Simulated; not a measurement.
# BH₄ (doublet): B3LYP, r2SCAN0, wB97M-V over a scan of the distance B1–H4 along a hydrogen transfer, cc-pVDZ, part 2 of 3

Gaussian basis; cc-pVDZ, all electrons in the functionals. The steps go on from the part before.

### 15 r2SCAN0, 1.317 Å

in.yaml reads:

```yaml
crystal:
  periodic: [false, false, false]
  atoms:
    - {symbol: B, position_ang: [-0.159552, 0.000000, 0.000000]}
    - {symbol: H, position_ang: [-0.756285, 1.033571, 0.000000]}
    - {symbol: H, position_ang: [-0.756285, -1.033571, 0.000000]}
    - {symbol: H, position_ang: [1.157448, 0.000000, 0.000000]}
    - {symbol: H, position_ang: [2.066448, 0.000000, 0.000000]}
basis:
  gaussian: {orbitals: cc-pVDZ}
magnetization: {spin_polarized: true, initial_magnetization: 1}
hamiltonian: {xc: {name: r2SCAN0}}
```

Command:

```sh
dft run in.yaml --threads 1 --pin off --events-out ev --progress --plain --max-ram 2816MiB --backend cpu
```

The log of the run (excerpt; [...] marks lines left out):

```text
Functional definition: r2SCAN0
  name "r2SCAN0"
  cite "Bursch, Neugebauer, Ehlert & Grimme, J. Chem. Phys. 156, 134105 (2022) doi:10.1063/5.0086040"
  cite "Furness, Kaplan, Ning, Perdew & Sun, J. Phys. Chem. Lett. 11, 8208 (2020) doi:10.1021/acs.jpclett.0c02405"
  cite "Furness, Kaplan, Ning, Perdew & Sun, J. Phys. Chem. Lett. 11, 9248 (2020) doi:10.1021/acs.jpclett.0c03077"
  parent r2scan
[...]
386 factors; their error is unknown
[...]
mean field -736.33509962 eV, -27.0598158051 hartree, gradient 4.2e-5 eV, S^2 0.758582; 1 other end points of the search recorded, 0 dependent functions left out
reference -736.33510695 eV, -27.0598160747 hartree; 5, 4 occupied and 29, 30 virtual orbitals, 386 factors
Total energy: -736.33510695 eV, -27.0598160747 hartree
```

Run time: 0.79 s. Hardware: 1 thread of AMD EPYC 7R13, shared host.

From the report: ⟨S²⟩ of the determinant 0.759 (pure doublet: 0.75).

From 1.194 Å: +1.7 kJ/mol.

### 16 r2SCAN0, 1.358 Å

in.yaml reads:

```yaml
crystal:
  periodic: [false, false, false]
  atoms:
    - {symbol: B, position_ang: [-0.162336, 0.000000, 0.000000]}
    - {symbol: H, position_ang: [-0.759069, 1.033571, 0.000000]}
    - {symbol: H, position_ang: [-0.759069, -1.033571, 0.000000]}
    - {symbol: H, position_ang: [1.195664, 0.000000, 0.000000]}
    - {symbol: H, position_ang: [2.063664, 0.000000, 0.000000]}
basis:
  gaussian: {orbitals: cc-pVDZ}
magnetization: {spin_polarized: true, initial_magnetization: 1}
hamiltonian: {xc: {name: r2SCAN0}}
```

Same command.

The log of the run (excerpt; [...] marks lines left out):

```text
Functional definition: r2SCAN0
  name "r2SCAN0"
  cite "Bursch, Neugebauer, Ehlert & Grimme, J. Chem. Phys. 156, 134105 (2022) doi:10.1063/5.0086040"
  cite "Furness, Kaplan, Ning, Perdew & Sun, J. Phys. Chem. Lett. 11, 8208 (2020) doi:10.1021/acs.jpclett.0c02405"
  cite "Furness, Kaplan, Ning, Perdew & Sun, J. Phys. Chem. Lett. 11, 9248 (2020) doi:10.1021/acs.jpclett.0c03077"
  parent r2scan
[...]
386 factors; their error is unknown
[...]
mean field -736.30140631 eV, -27.0585775990 hartree, gradient 1.9e-5 eV, S^2 0.759145; 1 other end points of the search recorded, 0 dependent functions left out
reference -736.30141369 eV, -27.0585778702 hartree; 5, 4 occupied and 29, 30 virtual orbitals, 386 factors
Total energy: -736.30141369 eV, -27.0585778702 hartree
```

Wall time 1.2 s (1 thread of AMD EPYC 7R13, shared host).

From the report: ⟨S²⟩ of the determinant 0.759 (pure doublet: 0.75).

From 1.194 Å: +4.9 kJ/mol.

### 17 r2SCAN0, 1.399 Å

in.yaml reads:

```yaml
crystal:
  periodic: [false, false, false]
  atoms:
    - {symbol: B, position_ang: [-0.165120, 0.000000, 0.000000]}
    - {symbol: H, position_ang: [-0.761854, 1.033571, 0.000000]}
    - {symbol: H, position_ang: [-0.761854, -1.033571, 0.000000]}
    - {symbol: H, position_ang: [1.233880, 0.000000, 0.000000]}
    - {symbol: H, position_ang: [2.060880, 0.000000, 0.000000]}
basis:
  gaussian: {orbitals: cc-pVDZ}
magnetization: {spin_polarized: true, initial_magnetization: 1}
hamiltonian: {xc: {name: r2SCAN0}}
```

Same command.

The log of the run (excerpt; [...] marks lines left out):

```text
Functional definition: r2SCAN0
  name "r2SCAN0"
  cite "Bursch, Neugebauer, Ehlert & Grimme, J. Chem. Phys. 156, 134105 (2022) doi:10.1063/5.0086040"
  cite "Furness, Kaplan, Ning, Perdew & Sun, J. Phys. Chem. Lett. 11, 8208 (2020) doi:10.1021/acs.jpclett.0c02405"
  cite "Furness, Kaplan, Ning, Perdew & Sun, J. Phys. Chem. Lett. 11, 9248 (2020) doi:10.1021/acs.jpclett.0c03077"
  parent r2scan
[...]
386 factors; their error is unknown
[...]
mean field -736.25667913 eV, -27.0569339052 hartree, gradient 1.7e-5 eV, S^2 0.759330; 1 other end points of the search recorded, 0 dependent functions left out
reference -736.25668656 eV, -27.0569341785 hartree; 5, 4 occupied and 29, 30 virtual orbitals, 386 factors
Total energy: -736.25668656 eV, -27.0569341785 hartree
```

Run time: 1.1 s. Hardware: 1 thread of AMD EPYC 7R13, shared host.

From the report: ⟨S²⟩ of the determinant 0.759 (pure doublet: 0.75).

From 1.194 Å: +9.2 kJ/mol.

### 18 r2SCAN0, 1.440 Å

in.yaml reads:

```yaml
crystal:
  periodic: [false, false, false]
  atoms:
    - {symbol: B, position_ang: [-0.167904, 0.000000, 0.000000]}
    - {symbol: H, position_ang: [-0.764638, 1.033571, 0.000000]}
    - {symbol: H, position_ang: [-0.764638, -1.033571, 0.000000]}
    - {symbol: H, position_ang: [1.272096, 0.000000, 0.000000]}
    - {symbol: H, position_ang: [2.058096, 0.000000, 0.000000]}
basis:
  gaussian: {orbitals: cc-pVDZ}
magnetization: {spin_polarized: true, initial_magnetization: 1}
hamiltonian: {xc: {name: r2SCAN0}}
```

The command is unchanged.

The log of the run (excerpt; [...] marks lines left out):

```text
Functional definition: r2SCAN0
  name "r2SCAN0"
  cite "Bursch, Neugebauer, Ehlert & Grimme, J. Chem. Phys. 156, 134105 (2022) doi:10.1063/5.0086040"
  cite "Furness, Kaplan, Ning, Perdew & Sun, J. Phys. Chem. Lett. 11, 8208 (2020) doi:10.1021/acs.jpclett.0c02405"
  cite "Furness, Kaplan, Ning, Perdew & Sun, J. Phys. Chem. Lett. 11, 9248 (2020) doi:10.1021/acs.jpclett.0c03077"
  parent r2scan
[...]
386 factors; their error is unknown
[...]
mean field -736.19633859 eV, -27.0547164312 hartree, gradient 1.4e-5 eV, S^2 0.759108; 1 other end points of the search recorded, 0 dependent functions left out
reference -736.19634608 eV, -27.0547167066 hartree; 5, 4 occupied and 29, 30 virtual orbitals, 386 factors
Total energy: -736.19634608 eV, -27.0547167066 hartree
```

Run time: 1.3 s. Hardware: 1 thread of AMD EPYC 7R13, shared host.

From the report: ⟨S²⟩ of the determinant 0.759 (pure doublet: 0.75).

From 1.194 Å: +15.1 kJ/mol.

### 19 r2SCAN0, 1.481 Å

in.yaml reads:

```yaml
crystal:
  periodic: [false, false, false]
  atoms:
    - {symbol: B, position_ang: [-0.170689, 0.000000, 0.000000]}
    - {symbol: H, position_ang: [-0.767422, 1.033571, 0.000000]}
    - {symbol: H, position_ang: [-0.767422, -1.033571, 0.000000]}
    - {symbol: H, position_ang: [1.310311, 0.000000, 0.000000]}
    - {symbol: H, position_ang: [2.055311, 0.000000, 0.000000]}
basis:
  gaussian: {orbitals: cc-pVDZ}
magnetization: {spin_polarized: true, initial_magnetization: 1}
hamiltonian: {xc: {name: r2SCAN0}}
```

Same command.

The log of the run (excerpt; [...] marks lines left out):

```text
Functional definition: r2SCAN0
  name "r2SCAN0"
  cite "Bursch, Neugebauer, Ehlert & Grimme, J. Chem. Phys. 156, 134105 (2022) doi:10.1063/5.0086040"
  cite "Furness, Kaplan, Ning, Perdew & Sun, J. Phys. Chem. Lett. 11, 8208 (2020) doi:10.1021/acs.jpclett.0c02405"
  cite "Furness, Kaplan, Ning, Perdew & Sun, J. Phys. Chem. Lett. 11, 9248 (2020) doi:10.1021/acs.jpclett.0c03077"
  parent r2scan
[...]
386 factors; their error is unknown
[...]
mean field -736.11085666 eV, -27.0515750285 hartree, gradient 1.0e-5 eV, S^2 0.758541; 1 other end points of the search recorded, 0 dependent functions left out
reference -736.11086421 eV, -27.0515753059 hartree; 5, 4 occupied and 29, 30 virtual orbitals, 386 factors
Total energy: -736.11086421 eV, -27.0515753059 hartree
```

Wall time 1.2 s (1 thread of AMD EPYC 7R13, shared host).

From the report: ⟨S²⟩ of the determinant 0.759 (pure doublet: 0.75).

From 1.194 Å: +23.3 kJ/mol.

### 20 wB97M-V, 1.110 Å

in.yaml reads:

```yaml
crystal:
  periodic: [false, false, false]
  atoms:
    - {symbol: B, position_ang: [-0.145495, 0.000000, 0.000000]}
    - {symbol: H, position_ang: [-0.742228, 1.033571, 0.000000]}
    - {symbol: H, position_ang: [-0.742228, -1.033571, 0.000000]}
    - {symbol: H, position_ang: [0.964505, 0.000000, 0.000000]}
    - {symbol: H, position_ang: [2.080505, 0.000000, 0.000000]}
basis:
  gaussian: {orbitals: cc-pVDZ}
magnetization: {spin_polarized: true, initial_magnetization: 1}
hamiltonian: {xc: {name: wB97M-V}}
output: {orbitals: {seedname: orbitals}}
```

Launched as before.

The log of the run (excerpt; [...] marks lines left out):

```text
Functional definition: wB97M-V
  name "wB97M-V"
  cite "Mardirossian & Head-Gordon, J. Chem. Phys. 144, 214110 (2016) doi:10.1063/1.4952647"
  cite "Becke, J. Chem. Phys. 107, 8554 (1997) doi:10.1063/1.475007"
  cite "Vydrov & Van Voorhis, J. Chem. Phys. 133, 244103 (2010) doi:10.1063/1.3521275"
  # Of w^i u^j: cxij and so on, Table III.
[...]
  gx(w, u) = 1 - cx + cx01*u + cx10*w
[...]
      + integral(e_c_pw_mod_opposite_spin*gos(b97_w_opposite, b97_u_opposite)) + vv10(b, c)
386 factors; their error is unknown
126 factors; integrals over basis functions are off by at most 1.6e-5 eV
[...]
mean field -735.61821484 eV, -27.0334707753 hartree, gradient 5.3e-5 eV, S^2 0.751511; 0 other end points of the search recorded, 0 dependent functions left out
reference -735.61824683 eV, -27.0334719512 hartree; 5, 4 occupied and 29, 30 virtual orbitals, 386 factors
Total energy: -735.61824683 eV, -27.0334719512 hartree
```

It took 1.4 s on 1 thread of AMD EPYC 7R13, shared host.

From the report: ⟨S²⟩ of the determinant 0.752 (pure doublet: 0.75).

### 21 wB97M-V, 1.194 Å

in.yaml reads:

```yaml
crystal:
  periodic: [false, false, false]
  atoms:
    - {symbol: B, position_ang: [-0.151163, 0.000000, 0.000000]}
    - {symbol: H, position_ang: [-0.747896, 1.033571, 0.000000]}
    - {symbol: H, position_ang: [-0.747896, -1.033571, 0.000000]}
    - {symbol: H, position_ang: [1.042302, 0.000000, 0.000000]}
    - {symbol: H, position_ang: [2.074837, 0.000000, 0.000000]}
basis:
  gaussian: {orbitals: cc-pVDZ}
magnetization: {spin_polarized: true, initial_magnetization: 1}
hamiltonian: {xc: {name: wB97M-V}}
output: {forces: true, orbitals: {seedname: orbitals}}
```

Same command.

The log of the run:

```text
Functional definition: wB97M-V
  name "wB97M-V"
  cite "Mardirossian & Head-Gordon, J. Chem. Phys. 144, 214110 (2016) doi:10.1063/1.4952647"
  cite "Becke, J. Chem. Phys. 107, 8554 (1997) doi:10.1063/1.475007"
  cite "Vydrov & Van Voorhis, J. Chem. Phys. 133, 244103 (2010) doi:10.1063/1.3521275"
  # Of w^i u^j: cxij and so on, Table III.
  parameter omega = 0.3/bohr
  parameter cx = 0.15
  parameter cx01 = 1.007
  parameter cx10 = 0.259
  parameter css00 = 0.443
  parameter css04 = -1.437
  parameter css10 = -4.535
  parameter css20 = -3.390
  parameter css43 = 4.278
  parameter cos00 = 1.000
  parameter cos10 = 1.358
  parameter cos20 = 2.924
  parameter cos21 = -8.812
  parameter cos60 = -1.390
  parameter cos61 = 9.142
  parameter b = 6.0
  parameter c = 0.01
  gx(w, u) = 1 - cx + cx01*u + cx10*w
  gss(w, u) = css00 + css04*u^4 + css10*w + css20*w^2 + css43*w^4*u^3
  gos(w, u) = cos00 + cos10*w + (cos20 + cos21*u)*w^2 + (cos60 + cos61*u)*w^6
  exchange = spin_sum(e_x_unif_sr(omega)*gx(b97_w, b97_u_x)) + cx*exact_x_sr(omega) + exact_x_lr(omega)
  correlation = spin_sum(e_c_pw_mod_same_spin*gss(b97_w, b97_u_same))
      + integral(e_c_pw_mod_opposite_spin*gos(b97_w_opposite, b97_u_opposite)) + vv10(b, c)
303 factors; integrals over basis functions are off by at most 1.2e-3 eV
126 factors; integrals over basis functions are off by at most 1.3e-5 eV
mean field evaluation 1: about -735.4587 eV, gradient 4.9e0 eV
mean field evaluation 2: about -735.7101 eV, gradient 1.4e0 eV
mean field evaluation 4: about -735.7524 eV, gradient 1.8e-1 eV
mean field evaluation 8: about -735.7558 eV, gradient 7.0e-3 eV
mean field -735.75576687 eV, -27.0385257194 hartree, gradient 1.2e-5 eV, S^2 0.752080; 0 other end points of the search recorded, 0 dependent functions left out
the calculation of the forces begins
reference -735.75579888 eV, -27.0385268955 hartree; 5, 4 occupied and 29, 30 virtual orbitals, 303 factors
Total energy: -735.75579888 eV, -27.0385268955 hartree
Atom 0 at    -0.151163     0.000000     0.000000 Å, force    -2.280438     0.000000    -0.000000 eV/Å
Atom 1 at    -0.747896     1.033571     0.000000 Å, force    -0.017840     0.207774     0.000000 eV/Å
Atom 2 at    -0.747896    -1.033571     0.000000 Å, force    -0.017840    -0.207774     0.000000 eV/Å
Atom 3 at     1.042302     0.000000     0.000000 Å, force     0.738495    -0.000000     0.000000 eV/Å
Atom 4 at     2.074837     0.000000     0.000000 Å, force     1.577622    -0.000000     0.000000 eV/Å
Dipole moment:    -0.174011     0.000000    -0.000000 e Å
```

Run time: 1.8 s. Hardware: 1 thread of AMD EPYC 7R13, shared host.

From the report: ⟨S²⟩ of the determinant 0.752 (pure doublet: 0.75).

### 22 wB97M-V, 1.235 Å

in.yaml reads:

```yaml
crystal:
  periodic: [false, false, false]
  atoms:
    - {symbol: B, position_ang: [-0.153983, 0.000000, 0.000000]}
    - {symbol: H, position_ang: [-0.750717, 1.033571, 0.000000]}
    - {symbol: H, position_ang: [-0.750717, -1.033571, 0.000000]}
    - {symbol: H, position_ang: [1.081017, 0.000000, 0.000000]}
    - {symbol: H, position_ang: [2.072017, 0.000000, 0.000000]}
basis:
  gaussian: {orbitals: cc-pVDZ}
magnetization: {spin_polarized: true, initial_magnetization: 1}
hamiltonian: {xc: {name: wB97M-V}}
output: {orbitals: {seedname: orbitals}}
```

Launched as before.

The log of the run (excerpt; [...] marks lines left out):

```text
Functional definition: wB97M-V
  name "wB97M-V"
  cite "Mardirossian & Head-Gordon, J. Chem. Phys. 144, 214110 (2016) doi:10.1063/1.4952647"
  cite "Becke, J. Chem. Phys. 107, 8554 (1997) doi:10.1063/1.475007"
  cite "Vydrov & Van Voorhis, J. Chem. Phys. 133, 244103 (2010) doi:10.1063/1.3521275"
  # Of w^i u^j: cxij and so on, Table III.
[...]
  gx(w, u) = 1 - cx + cx01*u + cx10*w
[...]
      + integral(e_c_pw_mod_opposite_spin*gos(b97_w_opposite, b97_u_opposite)) + vv10(b, c)
386 factors; their error is unknown
126 factors; integrals over basis functions are off by at most 1.3e-5 eV
[...]
mean field -735.77299343 eV, -27.0391587838 hartree, gradient 8.0e-5 eV, S^2 0.752395; 1 other end points of the search recorded, 0 dependent functions left out
reference -735.77302545 eV, -27.0391599604 hartree; 5, 4 occupied and 29, 30 virtual orbitals, 386 factors
Total energy: -735.77302545 eV, -27.0391599604 hartree
```

Run time: 1.4 s. Hardware: 1 thread of AMD EPYC 7R13, shared host.

From the report: ⟨S²⟩ of the determinant 0.752 (pure doublet: 0.75).

From 1.194 Å: -1.7 kJ/mol.

### 23 wB97M-V, 1.276 Å

in.yaml reads:

```yaml
crystal:
  periodic: [false, false, false]
  atoms:
    - {symbol: B, position_ang: [-0.156768, 0.000000, 0.000000]}
    - {symbol: H, position_ang: [-0.753501, 1.033571, 0.000000]}
    - {symbol: H, position_ang: [-0.753501, -1.033571, 0.000000]}
    - {symbol: H, position_ang: [1.119232, 0.000000, 0.000000]}
    - {symbol: H, position_ang: [2.069232, 0.000000, 0.000000]}
basis:
  gaussian: {orbitals: cc-pVDZ}
magnetization: {spin_polarized: true, initial_magnetization: 1}
hamiltonian: {xc: {name: wB97M-V}}
output: {forces: true, orbitals: {seedname: orbitals}}
```

Same command.

The log of the run:

```text
Functional definition: wB97M-V
  name "wB97M-V"
  cite "Mardirossian & Head-Gordon, J. Chem. Phys. 144, 214110 (2016) doi:10.1063/1.4952647"
  cite "Becke, J. Chem. Phys. 107, 8554 (1997) doi:10.1063/1.475007"
  cite "Vydrov & Van Voorhis, J. Chem. Phys. 133, 244103 (2010) doi:10.1063/1.3521275"
  # Of w^i u^j: cxij and so on, Table III.
  parameter omega = 0.3/bohr
  parameter cx = 0.15
  parameter cx01 = 1.007
  parameter cx10 = 0.259
  parameter css00 = 0.443
  parameter css04 = -1.437
  parameter css10 = -4.535
  parameter css20 = -3.390
  parameter css43 = 4.278
  parameter cos00 = 1.000
  parameter cos10 = 1.358
  parameter cos20 = 2.924
  parameter cos21 = -8.812
  parameter cos60 = -1.390
  parameter cos61 = 9.142
  parameter b = 6.0
  parameter c = 0.01
  gx(w, u) = 1 - cx + cx01*u + cx10*w
  gss(w, u) = css00 + css04*u^4 + css10*w + css20*w^2 + css43*w^4*u^3
  gos(w, u) = cos00 + cos10*w + (cos20 + cos21*u)*w^2 + (cos60 + cos61*u)*w^6
  exchange = spin_sum(e_x_unif_sr(omega)*gx(b97_w, b97_u_x)) + cx*exact_x_sr(omega) + exact_x_lr(omega)
  correlation = spin_sum(e_c_pw_mod_same_spin*gss(b97_w, b97_u_same))
      + integral(e_c_pw_mod_opposite_spin*gos(b97_w_opposite, b97_u_opposite)) + vv10(b, c)
303 factors; integrals over basis functions are off by at most 1.2e-3 eV
126 factors; integrals over basis functions are off by at most 1.3e-5 eV
mean field evaluation 1: about -735.4986 eV, gradient 4.7e0 eV
mean field evaluation 2: about -735.7290 eV, gradient 1.3e0 eV
mean field evaluation 4: about -735.7655 eV, gradient 1.7e-1 eV
mean field evaluation 8: about -735.7690 eV, gradient 7.8e-3 eV
mean field evaluation 16: about -735.6413 eV, gradient 1.7e0 eV
mean field -735.76896096 eV, -27.0390105930 hartree, gradient 1.5e-5 eV, S^2 0.752689; 1 other end points of the search recorded, 0 dependent functions left out
the calculation of the forces begins
reference -735.76899299 eV, -27.0390117704 hartree; 5, 4 occupied and 29, 30 virtual orbitals, 303 factors
Total energy: -735.76899299 eV, -27.0390117704 hartree
Atom 0 at    -0.156768     0.000000     0.000000 Å, force    -1.396383    -0.000000     0.000000 eV/Å
Atom 1 at    -0.753501     1.033571     0.000000 Å, force     0.010666     0.239172     0.000000 eV/Å
Atom 2 at    -0.753501    -1.033571     0.000000 Å, force     0.010666    -0.239172    -0.000000 eV/Å
Atom 3 at     1.119232     0.000000     0.000000 Å, force    -0.301036    -0.000000    -0.000000 eV/Å
Atom 4 at     2.069232     0.000000     0.000000 Å, force     1.676086    -0.000000     0.000000 eV/Å
Dipole moment:    -0.175856     0.000000    -0.000000 e Å
```

It took 1.7 s on 1 thread of AMD EPYC 7R13, shared host.

From the report: ⟨S²⟩ of the determinant 0.753 (pure doublet: 0.75).

From 1.194 Å: -1.3 kJ/mol.

### 24 wB97M-V, 1.317 Å

in.yaml reads:

```yaml
crystal:
  periodic: [false, false, false]
  atoms:
    - {symbol: B, position_ang: [-0.159552, 0.000000, 0.000000]}
    - {symbol: H, position_ang: [-0.756285, 1.033571, 0.000000]}
    - {symbol: H, position_ang: [-0.756285, -1.033571, 0.000000]}
    - {symbol: H, position_ang: [1.157448, 0.000000, 0.000000]}
    - {symbol: H, position_ang: [2.066448, 0.000000, 0.000000]}
basis:
  gaussian: {orbitals: cc-pVDZ}
magnetization: {spin_polarized: true, initial_magnetization: 1}
hamiltonian: {xc: {name: wB97M-V}}
output: {forces: true, orbitals: {seedname: orbitals}}
```

The command is unchanged.

The log of the run:

```text
Functional definition: wB97M-V
  name "wB97M-V"
  cite "Mardirossian & Head-Gordon, J. Chem. Phys. 144, 214110 (2016) doi:10.1063/1.4952647"
  cite "Becke, J. Chem. Phys. 107, 8554 (1997) doi:10.1063/1.475007"
  cite "Vydrov & Van Voorhis, J. Chem. Phys. 133, 244103 (2010) doi:10.1063/1.3521275"
  # Of w^i u^j: cxij and so on, Table III.
  parameter omega = 0.3/bohr
  parameter cx = 0.15
  parameter cx01 = 1.007
  parameter cx10 = 0.259
  parameter css00 = 0.443
  parameter css04 = -1.437
  parameter css10 = -4.535
  parameter css20 = -3.390
  parameter css43 = 4.278
  parameter cos00 = 1.000
  parameter cos10 = 1.358
  parameter cos20 = 2.924
  parameter cos21 = -8.812
  parameter cos60 = -1.390
  parameter cos61 = 9.142
  parameter b = 6.0
  parameter c = 0.01
  gx(w, u) = 1 - cx + cx01*u + cx10*w
  gss(w, u) = css00 + css04*u^4 + css10*w + css20*w^2 + css43*w^4*u^3
  gos(w, u) = cos00 + cos10*w + (cos20 + cos21*u)*w^2 + (cos60 + cos61*u)*w^6
  exchange = spin_sum(e_x_unif_sr(omega)*gx(b97_w, b97_u_x)) + cx*exact_x_sr(omega) + exact_x_lr(omega)
  correlation = spin_sum(e_c_pw_mod_same_spin*gss(b97_w, b97_u_same))
      + integral(e_c_pw_mod_opposite_spin*gos(b97_w_opposite, b97_u_opposite)) + vv10(b, c)
303 factors; integrals over basis functions are off by at most 1.2e-3 eV
126 factors; integrals over basis functions are off by at most 1.3e-5 eV
mean field evaluation 1: about -735.4928 eV, gradient 4.7e0 eV
mean field evaluation 2: about -735.7135 eV, gradient 1.3e0 eV
mean field evaluation 4: about -735.7466 eV, gradient 1.6e-1 eV
mean field evaluation 8: about -735.7498 eV, gradient 8.0e-3 eV
mean field evaluation 16: about -735.6319 eV, gradient 1.8e0 eV
mean field -735.74976220 eV, -27.0383050517 hartree, gradient 1.6e-5 eV, S^2 0.752926; 1 other end points of the search recorded, 0 dependent functions left out
the calculation of the forces begins
reference -735.74979426 eV, -27.0383062300 hartree; 5, 4 occupied and 29, 30 virtual orbitals, 303 factors
Total energy: -735.74979426 eV, -27.0383062300 hartree
Atom 0 at    -0.159552     0.000000     0.000000 Å, force    -1.225486     0.000000    -0.000000 eV/Å
Atom 1 at    -0.756285     1.033571     0.000000 Å, force     0.020519     0.255726     0.000000 eV/Å
Atom 2 at    -0.756285    -1.033571     0.000000 Å, force     0.020519    -0.255726     0.000000 eV/Å
Atom 3 at     1.157448     0.000000     0.000000 Å, force    -0.624255    -0.000000     0.000000 eV/Å
Atom 4 at     2.066448     0.000000     0.000000 Å, force     1.808702    -0.000000    -0.000000 eV/Å
Dipole moment:    -0.169253    -0.000000    -0.000000 e Å
```

Run time: 1.5 s. Hardware: 1 thread of AMD EPYC 7R13, shared host.

From the report: ⟨S²⟩ of the determinant 0.753 (pure doublet: 0.75).

From 1.194 Å: +0.6 kJ/mol.

(Part 2 of 3 ends here.)
